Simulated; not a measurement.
According to PBEsol (plane waves, PAW), Zr in the hcp (Mg type) structure (P6_3/mmc) relaxes to a = 3.184 Å, c = 5.119 Å. Zr has 12 nearest neighbours from 3.15 Å (anticuboctahedral).

Electronic character: metallic (no gap). Gap from PBEsol with spin–orbit coupling: none (metallic).

The bulk modulus is 976 kbar. The relaxed-ion elastic constants in GPa are C11 = 135, C12 = 79.3, C13 = 72.7, C33 = 172, C44 = 22.5. The elastic constants imply a Debye temperature near 243 K. The highest mode at Γ lies at 165 cm⁻¹.

Measured, for comparison: V (Å³/atom) 23.18 [static lattice; 0 K; as given in K. Lejaeghere, V. Van Speybroeck, G. Van Oost et al., Critical reviews in solid state and materials sciences (2013), arXiv:1204.2733] against 22.47; B₀ (GPa) 95.9 [static lattice; 0 K; sources disagree; as given in Vázquez-Parga, Fernández-Martínez, Viñes, J. Chem. Theory Comput. (2023), doi:10.1021/acs.jctc.3c00612] against 97.6; C11 (GPa) 155 [0 K or low temperature; 4 K; as given in Emmanuel Clouet, Physical Review B (2012), arXiv:1210.1082] against 135. The calculation is for a static lattice.

The cell was relaxed with PBEsol under the symmetry of its start; of distortions, only those at the zone centre were tested. The run is not spin-polarised. As this level gives no gap, shear constants depend on the k-mesh and smearing (Fermi–Dirac, 0.1 eV here). As this level gives no gap, phonon frequencies hold no LO–TO term and depend on the k-mesh and smearing (Fermi–Dirac, 0.1 eV here). Axis ratios of metals converge slowly with the k-mesh, so a and c are less sure than the volume. Scalar-relativistic: spin–orbit coupling is off unless named, which matters more the heavier the elements.

Potentials: the earlier of the program's two PAW sets. The files were generated under PBE; for other functionals the program regenerates the frozen cores, and for LDA and PBEsol the local potential too.
